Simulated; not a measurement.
Pressure gauges and gaskets: equation-of-state parameters at work

Bulk modulus and its pressure derivative give the pressure that a small compression needs; a soft, simple solid makes a sensitive pressure gauge, a stiff one a good anvil or seat.

The reference row is MgO. Hydrostatic compression by 3 % of the volume (V₀/V = 1.0309), no change of phase.

### Data

Levels of theory: B₀, B₀′: r²SCAN, Birch–Murnaghan fit of energy against volume; volume per atom: r²SCAN, relaxed cell.

Definitions used: linear estimate = B₀ × compression; P = (B₀/B₀′)[(V₀/V)^B₀′ − 1]; modulus under load = B₀ + B₀′P; relative pressure = P/P_ref.

```csv
crystal,B₀ (GPa),B₀′,V (Å³/atom),measured B₀ (GPa),linear estimate (GPa),Murnaghan pressure (GPa),modulus there (GPa),pressure (relative)
"In2GaAs3 (I-4m2, tI12)",61.2,4.7,26.51,–,1.8,2.002,70.6,0.37
CdGeAs2 (chalcopyrite),61.1,4.6,25.26,69.9,1.8,1.996,70.3,0.37
"MgO (rock salt), reference",167,4.1,9.29,170,5.0,5.413,189,1.00
FeAs2 (Pnnm),148,4.6,15.00,–,4.4,4.834,170,0.89
```

Runs started from generated or typed cells of the structure named: CdGeAs2; MgO. No claim is made that these are known or stable phases: In2GaAs3 (I-4m2, tI12). Run without spin polarisation: FeAs2. Spin–orbit coupling is left out unless named.

### Worked example

For FeAs2, step by step:

1. linear estimate: 148 × 3/100 = 4.4 GPa
2. P = (148/4.6) × (1.0309^4.6 − 1) = 4.834 GPa
3. modulus there: 148 + 4.6 × 4.834 = 170 GPa
4. relative pressure: 4.834/5.413 = 0.89

For MgO, step by step:

1. linear estimate: 167 × 3/100 = 5.0 GPa
2. P = (167/4.1) × (1.0309^4.1 − 1) = 5.413 GPa
3. modulus there: 167 + 4.1 × 5.413 = 189 GPa

### Result

Ranking by relative pressure, highest first: MgO (1.00 ± 0.050), FeAs2 (0.89 ± 0.045), In2GaAs3 (I-4m2, tI12) (0.37 ± 0.019) ≈ CdGeAs2 (0.37 ± 0.019). The ± follows from allowances picked for this note (B₀ 5 %, B₀′ 0.4), carried to first order and added in quadrature, each row's own inputs moving alone; ≈ joins neighbours closer than their two ± added in quadrature.

B₀, computed minus measured: CdGeAs2 −13 %, MgO −2 %. The miss passes 2.5 times the allowance (10 % at least for gaps, and where none is set) for CdGeAs2; the cause may lie in the method, in the phase or state computed, or in the measured entry.

### Caveats

B₀′ is the least certain number of such a fit, often by half a unit. Where several phases of a formula are at hand, those over 0.1 eV/atom above the lowest were not drawn (by r²SCAN where it compared them, else by the largest value; a layered or molecular lowest phase counts only with a dispersion term); other phases could lie lower still. Rows are perfect crystals in the structures named, stable or not; films, defects and interfaces will differ. Rows were sampled with a lean to familiar crystals, related or not, whatever their agreement with measurement; tables with many equal figures were not kept. Limits of the draw: no layered crystals, B₀′ of 2 to 8; no unfamiliar magnets, and cubic perovskites only if shown or known to be stable. As a rule kept out of such tables: 4f compounds, open-shell compounds run without a Hubbard term, cells found unstable in the tests at hand, cells close to a higher symmetry, and runs set to a pressure or over 12 % in volume from the crystal's fullest run. A dash marks a value that is not given here.

A measured value of the kinds listed is shown where the reference table holds a checked lead value of that kind for the structure, not marked there as doubtful, approximate or recalled, whatever its agreement with ours; values from the Materials Project, the COD, web pages and sources after 2024 are not used, and direct gaps only where our runs find the gap direct. Measured values: CdGeAs2 B₀ (temperature not stated), as given in Toher et al. 2017, arXiv:1611.05714. MgO B₀ (static lattice; 0 K value with the zero-point phonon effect removed), as given in Mejia-Rodriguez et al. 2018, arXiv:1807.09216. Differences from them hold thermal and zero-point effects unless the basis says static lattice.
